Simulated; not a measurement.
MoSe₂ (P6_3/mmc): measured values beside static-lattice DFT from the program (plane waves, PAW), each functional on its own relaxed cell.

Basis and source of the measured values:
- a, c: room temperature; 300 K; as given in arXiv:1605.07067
- gap: bulk 2H; room temperature; as given in Carlos M. O. Bastos, Rafael Besse, Juarez L. F. Da Silva et al., Physical Review Materials (2019), arXiv:1903.08112

```csv
quantity,measured,r²SCAN,r²SCAN+D4
a (Å),3.289,3.320,3.308
c (Å),12.927,13.643,13.169
gap (eV),1.09,1.19,1.03
```

Where the basis is not the static lattice, differences also hold thermal and zero-point effects, which the calculations leave out.

Weakly bound layers, chains or molecules computed without a dispersion correction, so cells and soft constants are ill determined: MoSe2, P6_3/mmc (Mo on 2c, Se on 4f) with r²SCAN. All cells were relaxed under the symmetry of their starts (and spin orders); stability against distortions was not tested throughout. Rows with no word on spin ran without spin polarisation. Spin–orbit coupling is left out wherever it is not named.

Potentials: the later of the program's two PAW sets.

The program is a plane-wave DFT code.
